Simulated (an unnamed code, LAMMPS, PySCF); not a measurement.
**Rock-salt LiF: properties by level of theory**

Reference values: lattice constant a 3.972 Å (measured, static lattice: zero-point anharmonic expansion removed, our sources range from 3.964 to 3.974; as tabulated in Mejia-Rodriguez and Trickey (2018), arXiv:1807.09216); bulk modulus 76.3 GPa (measured, 0 K value with the zero-point phonon effect removed; as tabulated in Mejia-Rodriguez and Trickey (2018), arXiv:1807.09216).

```
level (code)                                                     lattice parameter a (Å)  bulk modulus B0 (GPa)
---------------------------------------------------------------  -----------------------  ---------------------
ionic model joung2008 (rigid ions, set for SPC/E water, LAMMPS)                    4.286                    126
BLYP (unnamed code)                                                                      4.083                   66.2
CCSD (PySCF)                                                                           …                   70.7
```

Problem. What belongs in the gaps?

Solution. 
- CCSD (PySCF), lattice parameter a (Å): 4.020

Differences from the reference values (errors of the level alone only where the reference is corrected to a static lattice):

| level | lattice constant a (%) | bulk modulus (%) |
|---|---|---|
| ionic model joung2008 | +7.91 | +65 |
| BLYP | +2.79 | -13.2 |
| CCSD | +1.21 | -7.3 |

Nearest: lattice constant a, CCSD; bulk modulus, CCSD.

Empirical potentials (ionic model joung2008) are fitted to chosen data: where that held the value shown, agreement is built in, and what lay outside the fit can be far off.

The unnamed code's density-functional and Hartree–Fock values are scalar-relativistic unless marked +SOC, with PAW data made under PBE.

Differences are worked out from the printed values.

The computed numbers hold no vibrational or temperature effects.

The unnamed code is a first-principles code.
